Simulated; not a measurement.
bcc Cs, treated with PBEsol+SOC (plane waves, PAW).

Numerical settings: plane-wave cutoff 520 eV, 14×14×14 k mesh, Fermi–Dirac smearing 0.05 eV, PAW data made under PBE.

The volume scan:

```
V (Å³/atom)  E − E_lowest (meV/atom)
-----------  -----------------------
101.996                         2.73
104.166                         1.18
106.337                         0.28
108.507                         0.00
110.677                         0.27
112.847                         1.06
115.017                         2.32
```

Task: What bulk modulus B0 and pressure derivative B′ does a third-order Birch–Murnaghan fit give?

Result: V0 = 108.496 Å³/atom, B0 = 2.1 GPa, B′ = 3.2 (fit to the energies at full precision).

Measured, for comparison: bulk modulus 2.1 GPa (corrected for temperature and zero-point phonon effects, sources range from 2.1 to 2.3; as tabulated in Levämäki et al. (2014), arXiv:1402.3671); equilibrium volume per atom 110.12 Å³/atom (low-temperature or extrapolated to 0 K; zero-point anharmonic expansion removed; as tabulated in Csonka et al. (2009), arXiv:0903.4037). Computed less measured: bulk modulus (2.06 GPa before rounding) slightly below the low end of the measured range, equilibrium volume per atom -1.5 %.

The computed numbers hold no vibrational or temperature effects.

The program is a quantum-chemistry and plane-wave code.
